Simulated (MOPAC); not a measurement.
Input for MOPAC: PM6 on ethylamine (SMILES CCN).

```
PM6 1SCF PRECISE CHARGE=0 THREADS=1
C2H7N

C     -0.10145587 1    -1.26816376 1     0.12050989 1
C      0.51858702 1     0.11875551 1     0.17464902 1
N     -0.22630885 1     0.97907183 1     1.09947903 1
H      0.45784903 1    -1.91651162 1    -0.55588580 1
H     -0.10804700 1    -1.72614843 1     1.11011052 1
H     -1.13235719 1    -1.22134083 1    -0.24107425 1
H      0.57579304 1     0.53190469 1    -0.84224428 1
H      1.54264839 1     0.04593266 1     0.54787486 1
H      0.16021103 1     1.91573653 1     1.11588267 1
H     -1.19440730 1     1.06418942 1     0.80918744 1
```

Output:

```
*******************************************************************************
 **                                                                           **
 **                              MOPAC v23.2.5                                **
 **                                                                           **
 *******************************************************************************
 ** MOPAC's Digital Object Identifier: https://doi.org/10.5281/zenodo.6511958 **
 **                                                                           **
 ** Please cite the open-source release paper for use of this MOPAC version:  **
 ** J. E. Moussa and J. J. P. Stewart (2026)                                  **
 ** MOPAC: An open-source semiempirical molecular orbital program             **
 ** J. Open Source Softw., 11(119), 8025, https://doi.org/10.21105/joss.08025 **
 *******************************************************************************

                              PM6 CALCULATION RESULTS

 *******************************************************************************
 *  PM6        - The PM6 Hamiltonian to be used
 *
 *
 *
 *                 CHARGE ON SYSTEM = 0
 *
 *
 *
 *  PRECISE    - TIGHTER CRITERIA TO BE USED
 *  1SCF       - DO 1 SCF AND THEN STOP
 *  THREADS=1  - MULTI-THREADING NOT USED
 *  T=         - A TIME OF 172800.0 SECONDS REQUESTED
 *  DUMP=N     - RESTART FILE WRITTEN EVERY 7200.0 SECONDS REQUESTED
 *******************************************************************************
PM6 1SCF PRECISE CHARGE=0 THREADS=1
 C2H7N

   ATOM   CHEMICAL          X               Y               Z
  NUMBER   SYMBOL      (ANGSTROMS)     (ANGSTROMS)     (ANGSTROMS)

     1       C         -0.10145587  *  -1.26816376  *   0.12050989  *
     2       C          0.51858702  *   0.11875551  *   0.17464902  *
     3       N         -0.22630885  *   0.97907183  *   1.09947903  *
     4       H          0.45784903  *  -1.91651162  *  -0.55588580  *
     5       H         -0.10804700  *  -1.72614843  *   1.11011052  *
     6       H         -1.13235719  *  -1.22134083  *  -0.24107425  *
     7       H          0.57579304  *   0.53190469  *  -0.84224428  *
     8       H          1.54264839  *   0.04593266  *   0.54787486  *
     9       H          0.16021103  *   1.91573653  *   1.11588267  *
    10       H         -1.19440730  *   1.06418942  *   0.80918744  *



          CARTESIAN COORDINATES

    NO.       ATOM           X           Y           Z

     1         C         -0.1015     -1.2682      0.1205
     2         C          0.5186      0.1188      0.1746
     3         N         -0.2263      0.9791      1.0995
     4         H          0.4578     -1.9165     -0.5559
     5         H         -0.1080     -1.7261      1.1101
     6         H         -1.1324     -1.2213     -0.2411
     7         H          0.5758      0.5319     -0.8422
     8         H          1.5426      0.0459      0.5479
     9         H          0.1602      1.9157      1.1159
    10         H         -1.1944      1.0642      0.8092

 General Reference for PM6:
 "Optimization of Parameters for Semiempirical Methods V: Modification of NDDO Approximations
 and Application to 70 Elements", J. J. P. Stewart, J. Mol. Mod., 13, 1173-1213 (2007)
 URL: https://link.springer.com/article/10.1007/s00894-007-0233-4

           Empirical Formula: C2 H7 N  =    10 atoms



      MOLECULAR POINT GROUP   :   C1


      RHF CALCULATION, NO. OF DOUBLY OCCUPIED LEVELS = 10


 -------------------------------------------------------------------------------
 PM6 1SCF PRECISE CHARGE=0 THREADS=1
 C2H7N



     1SCF WAS SPECIFIED, SO BFGS WAS NOT USED
     SCF FIELD WAS ACHIEVED


                              PM6 CALCULATION
                                                       MOPAC v23.2.5 Linux




          FINAL HEAT OF FORMATION =         -7.51381 KCAL/MOL =     -31.43778 KJ/MOL


          COSMO AREA              =         90.97 SQUARE ANGSTROMS
          COSMO VOLUME            =         73.06 CUBIC ANGSTROMS

          IONIZATION POTENTIAL    =          9.276724 EV
          HOMO LUMO ENERGIES (EV) =         -9.277  3.579
          NO. OF FILLED LEVELS    =         10
          MOLECULAR WEIGHT        =         45.0840         POINT GROUP:  C1

          MOLECULAR DIMENSIONS (Angstroms)

            Atom       Atom       Distance
            H     9    H     4     4.19160
            H     5    H     7     2.80132
            H     6    H     8     2.72505


          SCF CALCULATIONS        =          1





   ATOM   CHEMICAL          X               Y               Z
  NUMBER   SYMBOL      (ANGSTROMS)     (ANGSTROMS)     (ANGSTROMS)

     1       C         -0.10145587  *  -1.26816376  *   0.12050989  *
     2       C          0.51858702  *   0.11875551  *   0.17464902  *
     3       N         -0.22630885  *   0.97907183  *   1.09947903  *
     4       H          0.45784903  *  -1.91651162  *  -0.55588580  *
     5       H         -0.10804700  *  -1.72614843  *   1.11011052  *
     6       H         -1.13235719  *  -1.22134083  *  -0.24107425  *
     7       H          0.57579304  *   0.53190469  *  -0.84224428  *
     8       H          1.54264839  *   0.04593266  *   0.54787486  *
     9       H          0.16021103  *   1.91573653  *   1.11588267  *
    10       H         -1.19440730  *   1.06418942  *   0.80918744  *

                             CARTESIAN COORDINATES

   1    C       -0.101455870    -1.268163760     0.120509890
   2    C        0.518587020     0.118755510     0.174649020
   3    N       -0.226308850     0.979071830     1.099479030
   4    H        0.457849030    -1.916511620    -0.555885800
   5    H       -0.108047000    -1.726148430     1.110110520
   6    H       -1.132357190    -1.221340830    -0.241074250
   7    H        0.575793040     0.531904690    -0.842244280
   8    H        1.542648390     0.045932660     0.547874860
   9    H        0.160211030     1.915736530     1.115882670
  10    H       -1.194407300     1.064189420     0.809187440


           Empirical Formula: C2 H7 N  =    10 atoms



      MOLECULAR POINT GROUP   :   C1


                  EIGENVALUES
 -31.20783 -26.15489 -21.37967 -16.90044 -16.15323 -14.75466 -12.92909 -12.83056
 -12.15125  -9.27672   3.57879   4.20615   5.37999   5.80192   6.02961   6.10462
   6.38214   6.88606   7.08261


              NET ATOMIC CHARGES AND DIPOLE CONTRIBUTIONS

  ATOM NO.   TYPE          CHARGE      No. of ELECS.   s-Pop       p-Pop
    1          C          -0.471957        4.4720     1.08214     3.38981
    2          C          -0.100019        4.1000     1.07355     3.02647
    3          N          -0.524414        5.5244     1.59368     3.93074
    4          H           0.147378        0.8526     0.85262
    5          H           0.166597        0.8334     0.83340
    6          H           0.148466        0.8515     0.85153
    7          H           0.094830        0.9052     0.90517
    8          H           0.133052        0.8669     0.86695
    9          H           0.203161        0.7968     0.79684
   10          H           0.202907        0.7971     0.79709
 DIPOLE           X         Y         Z       TOTAL
 POINT-CHG.     0.221    -0.079    -0.960     0.988
 HYBRID        -0.251     0.596    -0.871     1.085
 SUM           -0.029     0.517    -1.831     1.903


          ATOMIC ORBITAL ELECTRON POPULATIONS

     Atom    s        px        py        pz
    1  C   1.08214   1.14958   1.05892   1.18132
    2  C   1.07355   1.04970   0.95857   1.01819
    3  N   1.59368   1.15282   1.22082   1.55710
    4  H   0.85262
    5  H   0.83340
    6  H   0.85153
    7  H   0.90517
    8  H   0.86695
    9  H   0.79684
   10  H   0.79709

 **********************
 *                    *
 * JOB ENDED NORMALLY *
 *                    *
 **********************




 == MOPAC DONE ==
```

The run finished.

Cost: around 0.05 core-seconds (rough).
